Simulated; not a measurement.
## Property card for Eu

Eu:
```
Eu
1.0
   -2.21276     2.21276     2.21276
    2.21276    -2.21276     2.21276
    2.21276     2.21276    -2.21276
Eu
1
Direct
  0.00000   0.00000   0.00000
```
Starting moments (μB, in the order of the atoms Eu): 7.8.

Space group Im-3m (No. 229), bcc (W type); conventional cell a = b = c = 4.4255 Å, α = β = γ = 90.00°.

Method: DFT-r²SCAN+D4 with PAW potentials. The cell and atoms are relaxed at this level. Other levels are named where they apply.

### Cell and energy

```
Item                 Result
---------------  ----------
Volume per atom    43.34 Å³
Density          5.82 g/cm³
```

### Electronic structure

```
Item                                                                       Result
------------------------------------  -------------------------------------------
Electronic character                                            metallic (no gap)
Density of states at the Fermi level  1.8 states/eV per atom (mean over ±0.08 eV)
```

### Magnetism

```
Quantity                                            Result
----------------------------------------  ----------------
Magnetic order                               ferromagnetic
Net moment                                7.85 μB per atom
```

### Mechanics

```
Quantity                                                                       Value
--------------------------------------------  --------------------------------------
Bulk modulus (Birch–Murnaghan fit)                                          14.6 GPa
Pressure derivative B′                                                           3.5
Elastic constants (relaxed ions, GPa)             C11 = 17.7, C12 = 12.9, C44 = 13.0
Mechanical stability                          stable (all eigenvalues of C positive)
Hill bulk and shear moduli                                          14.5 and 6.7 GPa
Young's modulus                                                             17.5 GPa
Poisson's ratio                                                                 0.30
Debye temperature from the elastic constants                                   102 K
```

Measured values beside these (the calculation is for a static lattice, so differences also hold thermal and zero-point effects unless the basis says static lattice):

```tsv
quantity	measured	r²SCAN+D4	basis and source
B₀ (GPa)	10.9	14.6	room temperature; as given in arXiv:1012.3782
```

The r²SCAN+D4 relaxation kept the symmetry of its start. Magnetic state: ferromagnetic, chosen from 3 collinear starts compared on coarse meshes (ties went to the first, and starts can fall back to one state), not a proven ground state. Textbook magnetic order: helical. The 4f shell is in the valence, and the state reached may lie above the lowest one. Other orbital occupations within this spin state were not tried. No Hubbard U is applied. The pairwise dispersion correction was not fitted to metals. As this level gives no gap, shear constants depend on the k-mesh and smearing (Fermi–Dirac, 0.1 eV here). Spin–orbit coupling is left out wherever it is not named.

Potentials: the later of the program's two PAW sets.
